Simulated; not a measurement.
# Al₂H (doublet): correlated methods under varied settings

What do other methods and options give for Al₂H (doublet) at this geometry, and how long do they take?

The runs use an electronic-structure code, Gaussian basis; the settings change from run to run.

23 further runs of the same task are left out: 8 that didn't finish, 15 set aside as unsound or not needed.

### Step 1. The system

The geometry is a PBE0/def2-TZVP stationary point (not a proven minimum).

3 atoms, charge 0, spin multiplicity 2.

Atoms are counted from 1 here; the program's logs count them from 0.

Bond lengths: Al1–Al2 2.677 Å, Al1–H3 1.619 Å. Angles: Al2–Al1–H3 180.0°.

### Step 2. NEVPT4(SD)(7,5)/def2-SVP

in.yaml reads:

```yaml
crystal:
  periodic: [false, false, false]
  atoms:
    - {symbol: Al, position_ang: [0.000000, 0.000000, 0.352569]}
    - {symbol: Al, position_ang: [0.000000, 0.000000, -2.324369]}
    - {symbol: H, position_ang: [0.000000, 0.000000, 1.971799]}
basis:
  gaussian: {orbitals: def2-SVP}
magnetization: {spin_polarized: false, initial_magnetization: 1}
correlation: {method: fic_nevpt4_sd, electrons: outside_noble_gas, active_space: {window: {electrons: 7, orbitals: 5}}}
scf: {lower_state_search: full}
```

The run is started by

```bash
dft run in.yaml --threads 1 --pin off --events-out ev --progress --plain --max-ram 2393MiB
```

The program printed:

```text
Functional definition: HF
  name "HF"
  cite "Fock, Z. Phys. 61, 126 (1930) doi:10.1007/BF01340294"
  parent pbe
  exchange = exact_x
  correlation = 0
369 factors; integrals over basis functions are off by at most 1.1e-3 eV
mean field evaluation 1: about -13174.6193 eV, gradient 7.2e0 eV
mean field evaluation 2: about -13174.6213 eV, gradient 7.2e0 eV
mean field evaluation 4: about -13175.1330 eV, gradient 9.0e-1 eV
mean field evaluation 8: about -13175.1548 eV, gradient 2.7e-2 eV
mean field evaluation 16: about -13175.1548 eV, gradient 1.9e-2 eV
mean field evaluation 32: about -13140.5527 eV, gradient 1.2e2 eV
mean field evaluation 64: about -13175.1548 eV, gradient 2.2e-6 eV
mean field evaluation 96: about -13175.0749 eV, gradient 1.0e0 eV
mean field -13175.15478651 eV, -484.1780079635 hartree, gradient 5.9e-6 eV, S^2 0.750000; 10 other end points of the search recorded, 0 dependent functions left out
reference -13175.15478651 eV, -484.1780079635 hartree; 14, 13 occupied and 27, 28 virtual orbitals, 369 factors
state -13175.57718740 eV, -484.1935309099 hartree
state -13175.57718740 eV, -484.1935309099 hartree; corrected -13178.39212373 eV, -484.2969779119 hartree
state -13175.56047384 eV, -484.1929166980 hartree
state -13175.56047384 eV, -484.1929166980 hartree; corrected -13178.35766757 eV, -484.2957116716 hartree
state -13175.57718740 eV, -484.1935309099 hartree; corrected -13178.39212373 eV, -484.2969779119 hartree
state -13175.43886412 eV, -484.1884476232 hartree
state -13175.43886412 eV, -484.1884476232 hartree; corrected -13178.38644886 eV, -484.2967693644 hartree
state -13175.57718740 eV, -484.1935309099 hartree; corrected -13178.39212373 eV, -484.2969779119 hartree
1 active orbitals were swapped for others, from the solution at -13175.56046931 eV, -484.1929165315 hartree to that at -13175.57715478 eV, -484.1935297111 hartree; typed "places" are swapped only where nearly empty or full, and so, without "given_window_search", are "orbital_numbers", "shells" and a window whose orbitals a file names under [Active]
Total energy: -13178.39212373 eV, -484.2969779119 hartree
```

Run time: 6 s. Hardware: 1 thread of AMD EPYC, shared host.

From the report: 13 determinants; active occupations 2.00, 2.00, 1.92, 1.00, 0.08.

### Step 3. HF/def2-mTZVP

in.yaml reads:

```yaml
crystal:
  periodic: [false, false, false]
  atoms:
    - {symbol: Al, position_ang: [0.000000, 0.000000, 0.352569]}
    - {symbol: Al, position_ang: [0.000000, 0.000000, -2.324369]}
    - {symbol: H, position_ang: [0.000000, 0.000000, 1.971799]}
basis:
  gaussian: {orbitals: def2-mTZVP}
magnetization: {spin_polarized: false, initial_magnetization: 1}
hamiltonian: {xc: hf}
output: {orbitals: {seedname: orbitals}}
```

Same command.

The program printed:

```text
Functional definition: HF
  name "HF"
  cite "Fock, Z. Phys. 61, 126 (1930) doi:10.1007/BF01340294"
  parent pbe
  exchange = exact_x
  correlation = 0
421 factors; integrals over basis functions are off by at most 6.3e-4 eV
mean field evaluation 1: about -13178.8815 eV, gradient 7.3e0 eV
mean field evaluation 2: about -13178.9608 eV, gradient 7.6e0 eV
mean field evaluation 4: about -13179.4954 eV, gradient 1.0e0 eV
mean field evaluation 8: about -13179.5178 eV, gradient 2.7e-1 eV
mean field evaluation 16: about -13158.9730 eV, gradient 5.6e1 eV
mean field evaluation 32: about -13177.1555 eV, gradient 4.2e-1 eV
mean field evaluation 64: about -13179.4907 eV, gradient 1.4e0 eV
mean field -13179.52352706 eV, -484.3385562177 hartree, gradient 1.9e-5 eV, S^2 0.750000; 2 other end points of the search recorded, 0 dependent functions left out
reference -13179.52352706 eV, -484.3385562177 hartree; 14, 13 occupied and 33, 34 virtual orbitals, 421 factors
Total energy: -13179.52352706 eV, -484.3385562177 hartree
```

Run time: 1.1 s. Hardware: 1 thread of AMD EPYC, shared host.

### Step 4. CASCI(5,3)/cc-pVDZ

Edit in.yaml of step 3 so:

```diff
@@ -7,5 +7,6 @@
 basis:
-  gaussian: {orbitals: def2-mTZVP}
+  gaussian: {orbitals: cc-pVDZ}
 magnetization: {spin_polarized: false, initial_magnetization: 1}
-hamiltonian: {xc: hf}
-output: {orbitals: {seedname: orbitals}}
+hamiltonian: {pseudopotentials: {relativity: none}}
+correlation: {active_space: {window: {electrons: 5, orbitals: 3}, fixed_orbitals: true}}
+output: {forces: true}
```

Same command.

The program printed:

```text
Functional definition: HF
  name "HF"
  cite "Fock, Z. Phys. 61, 126 (1930) doi:10.1007/BF01340294"
  parent pbe
  exchange = exact_x
  correlation = 0
406 factors; integrals over basis functions are off by at most 1.0e-3 eV
mean field evaluation 1: about -13179.0685 eV, gradient 7.2e0 eV
mean field evaluation 2: about -13179.0695 eV, gradient 7.2e0 eV
mean field evaluation 4: about -13179.6188 eV, gradient 9.0e-1 eV
mean field evaluation 8: about -13179.6400 eV, gradient 1.9e-2 eV
mean field evaluation 16: about -13179.6389 eV, gradient 2.2e-1 eV
mean field -13179.64000019 eV, -484.3428365262 hartree, gradient 2.5e-6 eV, S^2 0.750000; 4 other end points of the search recorded, 0 dependent functions left out
reference -13179.64000019 eV, -484.3428365262 hartree; 14, 13 occupied and 27, 28 virtual orbitals, 406 factors
state -13179.64000019 eV, -484.3428365262 hartree
the calculation of the forces begins
mean field evaluation 32: about -13179.6400 eV, gradient 2.5e-6 eV
Total energy: -13179.64000019 eV, -484.3428365262 hartree
Atom 0 at     0.000000     0.000000     0.352569 Å, force    -0.000000     0.000000     0.199874 eV/Å
Atom 1 at     0.000000     0.000000    -2.324369 Å, force     0.000000     0.000000    -0.061679 eV/Å
Atom 2 at     0.000000     0.000000     1.971799 Å, force     0.000000     0.000000    -0.138195 eV/Å
Dipole moment:    -0.000000     0.000000     0.082899 e Å
```

It took 0.82 s on 1 thread of AMD EPYC, shared host.

From the report: 1 determinant; active occupations 2.00, 2.00, 1.00. With so small a space the active step adds no correlation: the energy is the mean field's.

### Step 5. MRCISD+Q(3,6)/def2-SVP

in.yaml reads:

```yaml
crystal:
  periodic: [false, false, false]
  atoms:
    - {symbol: Al, position_ang: [0.000000, 0.000000, 0.352569]}
    - {symbol: Al, position_ang: [0.000000, 0.000000, -2.324369]}
    - {symbol: H, position_ang: [0.000000, 0.000000, 1.971799]}
basis:
  gaussian: {orbitals: def2-SVP, fitting: {mean_field: def2-universal-jkfit}}
magnetization: {spin_polarized: false, initial_magnetization: 1}
correlation: {method: fic_mrcisd_q, electrons: outside_noble_gas, active_space: {window: {electrons: 3, orbitals: 6}, states: [{multiplicity: 2, weights: [0.5, 1, 0.5, 1]}]}}
accuracy: high
```

Same command.

The program printed:

```text
Functional definition: HF
  name "HF"
  cite "Fock, Z. Phys. 61, 126 (1930) doi:10.1007/BF01340294"
  parent pbe
  exchange = exact_x
  correlation = 0
274 factors; integrals over basis functions are off by at most 4.0e-1 eV
mean field evaluation 1: about -13174.6221 eV, gradient 7.2e0 eV
mean field evaluation 2: about -13175.0718 eV, gradient 2.5e0 eV
mean field evaluation 4: about -13175.1460 eV, gradient 3.6e-1 eV
mean field evaluation 8: about -13175.1552 eV, gradient 1.8e-8 eV
mean field evaluation 16: about -13173.8257 eV, gradient 5.7e0 eV
mean field -13175.15515770 eV, -484.1780216046 hartree, gradient 1.8e-8 eV, S^2 0.750000; 6 other end points of the search recorded, 0 dependent functions left out
reference -13175.15515770 eV, -484.1780216046 hartree; 14, 13 occupied and 27, 28 virtual orbitals, 274 factors
state -13175.87834199 eV, -484.2045981370 hartree
state -13175.87834199 eV, -484.2045981370 hartree
state -13174.03494664 eV, -484.1368546074 hartree
state -13174.03494664 eV, -484.1368546074 hartree
contracted CI cycle   1: correlation 0.00000000 eV, 0.0000000000 hartree, residual 1.00e1 eV
contracted CI cycle   2: correlation -2.45408327 eV, -0.0901858969 hartree, residual 2.00e0 eV
contracted CI cycle   3: correlation -2.57091440 eV, -0.0944793617 hartree, residual 6.83e-1 eV
contracted CI cycle   4: correlation -2.58494847 eV, -0.0949951043 hartree, residual 2.64e-1 eV
contracted CI cycle   5: correlation -2.58701295 eV, -0.0950709725 hartree, residual 1.03e-1 eV
contracted CI cycle   6: correlation -2.58730139 eV, -0.0950815724 hartree, residual 4.06e-2 eV
contracted CI cycle   7: correlation -2.58734744 eV, -0.0950832648 hartree, residual 1.53e-2 eV
contracted CI cycle   8: correlation -2.58735389 eV, -0.0950835016 hartree, residual 5.02e-3 eV
contracted CI cycle   9: correlation -2.58735460 eV, -0.0950835278 hartree, residual 1.81e-3 eV
contracted CI cycle  10: correlation -2.58735469 eV, -0.0950835312 hartree, residual 6.30e-4 eV
contracted CI cycle  11: correlation -2.58735471 eV, -0.0950835317 hartree, residual 2.25e-4 eV
contracted CI cycle  12: correlation -2.58735471 eV, -0.0950835318 hartree, residual 7.66e-5 eV
contracted CI cycle  13: correlation -2.58735471 eV, -0.0950835318 hartree, residual 2.81e-5 eV
contracted CI cycle  14: correlation -2.58735471 eV, -0.0950835318 hartree, residual 9.73e-6 eV
contracted CI cycle  15: correlation -2.58735471 eV, -0.0950835318 hartree, residual 3.40e-6 eV
contracted CI cycle  16: correlation -2.58735471 eV, -0.0950835318 hartree, residual 1.14e-6 eV
contracted CI cycle   1: correlation 0.00000000 eV, 0.0000000000 hartree, residual 1.00e1 eV
contracted CI cycle   2: correlation -2.45408327 eV, -0.0901858969 hartree, residual 2.00e0 eV
contracted CI cycle   3: correlation -2.57091440 eV, -0.0944793617 hartree, residual 6.83e-1 eV
contracted CI cycle   4: correlation -2.58494847 eV, -0.0949951043 hartree, residual 2.64e-1 eV
contracted CI cycle   5: correlation -2.58701295 eV, -0.0950709725 hartree, residual 1.03e-1 eV
contracted CI cycle   6: correlation -2.58730139 eV, -0.0950815724 hartree, residual 4.06e-2 eV
contracted CI cycle   7: correlation -2.58734744 eV, -0.0950832648 hartree, residual 1.53e-2 eV
contracted CI cycle   8: correlation -2.58735389 eV, -0.0950835016 hartree, residual 5.02e-3 eV
contracted CI cycle   9: correlation -2.58735460 eV, -0.0950835278 hartree, residual 1.81e-3 eV
contracted CI cycle  10: correlation -2.58735469 eV, -0.0950835312 hartree, residual 6.30e-4 eV
contracted CI cycle  11: correlation -2.58735471 eV, -0.0950835317 hartree, residual 2.25e-4 eV
contracted CI cycle  12: correlation -2.58735471 eV, -0.0950835318 hartree, residual 7.66e-5 eV
contracted CI cycle  13: correlation -2.58735471 eV, -0.0950835318 hartree, residual 2.81e-5 eV
contracted CI cycle  14: correlation -2.58735471 eV, -0.0950835318 hartree, residual 9.73e-6 eV
contracted CI cycle  15: correlation -2.58735471 eV, -0.0950835318 hartree, residual 3.40e-6 eV
contracted CI cycle  16: correlation -2.58735471 eV, -0.0950835318 hartree, residual 1.14e-6 eV
state -13175.87834199 eV, -484.2045981370 hartree; corrected -13178.69593816 eV, -484.3081428863 hartree
state -13175.87834199 eV, -484.2045981370 hartree; corrected -13178.69593816 eV, -484.3081428863 hartree
contracted CI cycle   1: correlation 0.00000000 eV, 0.0000000000 hartree, residual 9.93e0 eV
contracted CI cycle   2: correlation -2.53360516 eV, -0.0931082723 hartree, residual 2.01e0 eV
contracted CI cycle   3: correlation -2.67482941 eV, -0.0982981678 hartree, residual 7.53e-1 eV
contracted CI cycle   4: correlation -2.69523851 eV, -0.0990481883 hartree, residual 2.97e-1 eV
contracted CI cycle   5: correlation -2.69854444 eV, -0.0991696790 hartree, residual 1.32e-1 eV
contracted CI cycle   6: correlation -2.69908242 eV, -0.0991894494 hartree, residual 5.47e-2 eV
contracted CI cycle   7: correlation -2.69917281 eV, -0.0991927711 hartree, residual 1.97e-2 eV
contracted CI cycle   8: correlation -2.69918329 eV, -0.0991931564 hartree, residual 6.15e-3 eV
contracted CI cycle   9: correlation -2.69918443 eV, -0.0991931983 hartree, residual 2.08e-3 eV
contracted CI cycle  10: correlation -2.69918456 eV, -0.0991932031 hartree, residual 7.15e-4 eV
contracted CI cycle  11: correlation -2.69918458 eV, -0.0991932037 hartree, residual 2.49e-4 eV
contracted CI cycle  12: correlation -2.69918458 eV, -0.0991932038 hartree, residual 8.55e-5 eV
contracted CI cycle  13: correlation -2.69918458 eV, -0.0991932038 hartree, residual 2.82e-5 eV
contracted CI cycle  14: correlation -2.69918458 eV, -0.0991932038 hartree, residual 9.06e-6 eV
contracted CI cycle  15: correlation -2.69918458 eV, -0.0991932038 hartree, residual 3.13e-6 eV
contracted CI cycle  16: correlation -2.69918458 eV, -0.0991932038 hartree, residual 1.01e-6 eV
contracted CI cycle   1: correlation 0.00000000 eV, 0.0000000000 hartree, residual 9.93e0 eV
contracted CI cycle   2: correlation -2.53360516 eV, -0.0931082723 hartree, residual 2.01e0 eV
contracted CI cycle   3: correlation -2.67482941 eV, -0.0982981678 hartree, residual 7.53e-1 eV
contracted CI cycle   4: correlation -2.69523851 eV, -0.0990481883 hartree, residual 2.97e-1 eV
contracted CI cycle   5: correlation -2.69854444 eV, -0.0991696790 hartree, residual 1.32e-1 eV
contracted CI cycle   6: correlation -2.69908242 eV, -0.0991894494 hartree, residual 5.47e-2 eV
contracted CI cycle   7: correlation -2.69917281 eV, -0.0991927711 hartree, residual 1.97e-2 eV
contracted CI cycle   8: correlation -2.69918329 eV, -0.0991931564 hartree, residual 6.15e-3 eV
contracted CI cycle   9: correlation -2.69918443 eV, -0.0991931983 hartree, residual 2.08e-3 eV
contracted CI cycle  10: correlation -2.69918456 eV, -0.0991932031 hartree, residual 7.15e-4 eV
contracted CI cycle  11: correlation -2.69918458 eV, -0.0991932037 hartree, residual 2.49e-4 eV
contracted CI cycle  12: correlation -2.69918458 eV, -0.0991932038 hartree, residual 8.55e-5 eV
contracted CI cycle  13: correlation -2.69918458 eV, -0.0991932038 hartree, residual 2.82e-5 eV
contracted CI cycle  14: correlation -2.69918458 eV, -0.0991932038 hartree, residual 9.06e-6 eV
contracted CI cycle  15: correlation -2.69918458 eV, -0.0991932038 hartree, residual 3.13e-6 eV
contracted CI cycle  16: correlation -2.69918458 eV, -0.0991932038 hartree, residual 1.01e-6 eV
state -13174.03494664 eV, -484.1368546074 hartree; corrected -13177.05464977 eV, -484.2478266507 hartree
state -13174.03494664 eV, -484.1368546074 hartree; corrected -13177.05464977 eV, -484.2478266507 hartree
an earlier search ended where averaged states of different weights were degenerate, so these states were given the mean of their weights and the orbitals were optimised with it
Total energy: -13177.87529396 eV, -484.2779847685 hartree
```

Wall time 6 s (1 thread of AMD EPYC, shared host).

From the report: 22 determinants; active occupations (of the averaged states) 1.43, 0.71, 0.71, 0.06, 0.06, 0.03.

### Step 6. BCCD(T) on ROHF/def2-mTZVP

in.yaml reads:

```yaml
crystal:
  periodic: [false, false, false]
  atoms:
    - {symbol: Al, position_ang: [0.000000, 0.000000, 0.352569]}
    - {symbol: Al, position_ang: [0.000000, 0.000000, -2.324369]}
    - {symbol: H, position_ang: [0.000000, 0.000000, 1.971799]}
basis:
  gaussian: {orbitals: def2-mTZVP}
magnetization: {spin_polarized: false, initial_magnetization: 1}
correlation: {method: bccd_t, electrons: outside_noble_gas, diis_vectors: 1}
accuracy: high
output: {forces: true}
```

The command is unchanged.

The program printed:

```text
Functional definition: HF
  name "HF"
  cite "Fock, Z. Phys. 61, 126 (1930) doi:10.1007/BF01340294"
  parent pbe
  exchange = exact_x
  correlation = 0
769 factors; integrals over basis functions are off by at most 3.9e-9 eV
mean field evaluation 1: about -13178.9307 eV, gradient 7.5e0 eV
mean field evaluation 2: about -13178.9599 eV, gradient 7.6e0 eV
mean field evaluation 4: about -13179.4975 eV, gradient 1.0e0 eV
mean field evaluation 8: about -13179.5177 eV, gradient 2.7e-1 eV
mean field evaluation 16: about -13179.5235 eV, gradient 5.7e-9 eV
mean field evaluation 32: about -13179.5235 eV, gradient 2.7e-5 eV
mean field evaluation 64: about -13179.5116 eV, gradient 1.1e0 eV
mean field evaluation 96: about -13177.5069 eV, gradient 3.8e-1 eV
mean field evaluation 128: about -13177.1797 eV, gradient 2.4e-4 eV
mean field evaluation 160: about -13175.0483 eV, gradient 3.5e-2 eV
mean field evaluation 192: about -13177.2760 eV, gradient 2.7e0 eV
mean field evaluation 224: about -13177.5186 eV, gradient 6.8e-3 eV
mean field evaluation 256: about -13177.1810 eV, gradient 2.8e-1 eV
mean field evaluation 288: about -13176.9323 eV, gradient 6.3e-4 eV
mean field -13179.52353177 eV, -484.3385563908 hartree, gradient 6.8e-8 eV, S^2 0.750000; 7 other end points of the search recorded, 0 dependent functions left out
mean field evaluation 320: about -13178.5214 eV, gradient 4.2e0 eV
mean field evaluation 352: about -13179.5693 eV, gradient 1.4e-1 eV
determinant -13179.52353177 eV, -484.3385563908 hartree, with singles and doubles -13182.41166751 eV, -484.4446934213 hartree
determinant -13177.51855714 eV, -484.2648749319 hartree, with singles and doubles -13180.66135968 eV, -484.3803707952 hartree
determinant -13177.17965010 eV, -484.2524203279 hartree, with singles and doubles -13180.31953497 eV, -484.3678089689 hartree
determinant -13176.93234426 eV, -484.2433320058 hartree, with singles and doubles -13180.09859722 eV, -484.3596896562 hartree
10 core orbitals not correlated: weight in the atoms' cores, before any rotation towards them, 1.000 or more for the frozen orbitals, at most 0.000 for the correlated occupied ones
reference -13179.52353177 eV, -484.3385563908 hartree; 4, 3 occupied and 33, 34 virtual orbitals, 769 factors
second order -2.08791929 eV of doubles, -0.01849138 eV of singles
cycle   1  -2.86707699 eV  change   -4.4e-2 eV  update   1.7e-2
cycle   2  -2.87236433 eV  change   -5.3e-3 eV  update   6.1e-3
cycle   3  -2.87466492 eV  change   -2.3e-3 eV  update   2.6e-3
cycle   4  -2.87558549 eV  change   -9.2e-4 eV  update   1.2e-3
cycle   5  -2.87585155 eV  change   -2.7e-4 eV  update   7.0e-4
cycle   6  -2.87591861 eV  change   -6.7e-5 eV  update   3.5e-4
cycle   7  -2.87585474 eV  change    6.4e-5 eV  update   1.9e-4
cycle   8  -2.87581758 eV  change    3.7e-5 eV  update   1.1e-4
cycle   9  -2.87577615 eV  change    4.1e-5 eV  update   6.3e-5
cycle  10  -2.87576267 eV  change    1.3e-5 eV  update   3.7e-5
cycle  11  -2.87575397 eV  change    8.7e-6 eV  update   2.2e-5
cycle  12  -2.87575413 eV  change   -1.6e-7 eV  update   1.4e-5
cycle  13  -2.87575280 eV  change    1.3e-6 eV  update   9.5e-6
cycle  14  -2.87575367 eV  change   -8.7e-7 eV  update   6.3e-6
cycle  15  -2.87575326 eV  change    4.0e-7 eV  update   4.1e-6
cycle  16  -2.87575364 eV  change   -3.7e-7 eV  update   2.6e-6
cycle  17  -2.87575335 eV  change    2.8e-7 eV  update   1.5e-6
cycle  18  -2.87575352 eV  change   -1.7e-7 eV  update   9.5e-7
cycle  19  -2.87575341 eV  change    1.1e-7 eV  update   6.3e-7
cycle  20  -2.87575346 eV  change   -4.8e-8 eV  update   4.3e-7
cycle  21  -2.87575353 eV  change   -7.1e-8 eV  update   3.0e-7
cycle  22  -2.87575348 eV  change    4.7e-8 eV  update   2.1e-7
cycle  23  -2.87575351 eV  change   -3.0e-8 eV  update   1.4e-7
cycle  24  -2.87575348 eV  change    3.1e-8 eV  update   1.0e-7
cycle  25  -2.87575344 eV  change    4.1e-8 eV  update   8.2e-8
cycle  26  -2.87575343 eV  change    8.5e-9 eV  update   6.6e-8
cycle  27  -2.87575344 eV  change   -9.4e-9 eV  update   5.7e-8
cycle  28  -2.87575343 eV  change    1.3e-8 eV  update   4.8e-8
cycle  29  -2.87575344 eV  change   -1.2e-8 eV  update   4.0e-8
cycle  30  -2.87575345 eV  change   -1.0e-8 eV  update   3.1e-8
cycle  31  -2.87575345 eV  change   -2.9e-9 eV  update   8.4e-8
cycle  32  -2.87575345 eV  change    5.3e-9 eV  update   3.8e-8
cycle  33  -2.87575344 eV  change    2.7e-9 eV  update   1.8e-8
cycle  34  -2.87575344 eV  change    2.6e-9 eV  update   1.0e-8
cycle  35  -2.87575344 eV  change   9.4e-10 eV  update   5.7e-9
cycle  36  -2.87575344 eV  change   3.3e-10 eV  update   3.0e-9
cycle  37  -2.87575344 eV  change  -3.2e-11 eV  update   1.7e-9
cycle  38  -2.87575344 eV  change  -2.3e-11 eV  update  9.6e-10
cycle  39  -2.87575344 eV  change  -2.8e-11 eV  update  5.9e-10
perturbative correction -0.10288393 eV, -0.0037809148 hartree
the calculation of the forces begins
Total energy: -13182.50216915 eV, -484.4480192953 hartree
Atom 0 at     0.000000     0.000000     0.352569 Å, force    -0.000000    -0.000000    -0.057620 eV/Å
Atom 1 at     0.000000     0.000000    -2.324369 Å, force     0.000000     0.000000    -0.072404 eV/Å
Atom 2 at     0.000000     0.000000     1.971799 Å, force     0.000000     0.000000     0.130024 eV/Å
Dipole moment:     0.000000     0.000000    -0.056111 e Å
```

Wall time 18 s (1 thread of AMD EPYC, shared host); peak memory 0.25 GiB.

From the report: correlation -2.9786 eV; largest double amplitude 0.08.

### Step 7. The runs in one table

| level | correlated | functions | energy (eV) | time |
| --- | --- | --- | --- | --- |
| NEVPT4(SD)(7,5)/def2-SVP | outside noble gas | 41 | -13178.3921 | 6 s |
| HF/def2-mTZVP |  | 47 | -13179.5235 | 1.1 s |
| CASCI(5,3)/cc-pVDZ |  | 41 | -13179.6400 | 0.82 s |
| MRCISD+Q(3,6)/def2-SVP (mean of several states) | outside noble gas | 41 | -13177.8753 | 6 s |
| BCCD(T) on ROHF/def2-mTZVP | outside noble gas | 47 | -13182.5022 | 18 s |

### Step 8. Results

| quantity | value |
| --- | --- |
| runs | 5 |
| quickest | CASCI(5,3)/cc-pVDZ, 0.82 s |
| slowest | BCCD(T) on ROHF/def2-mTZVP, 18 s |

**Reading.** Total energies in different bases, with other cores or another treatment of relativity can't be set against each other. BCCD(T) on ROHF/def2-mTZVP took 22 times as long as CASCI(5,3)/cc-pVDZ; the jobs differ in more than the method.
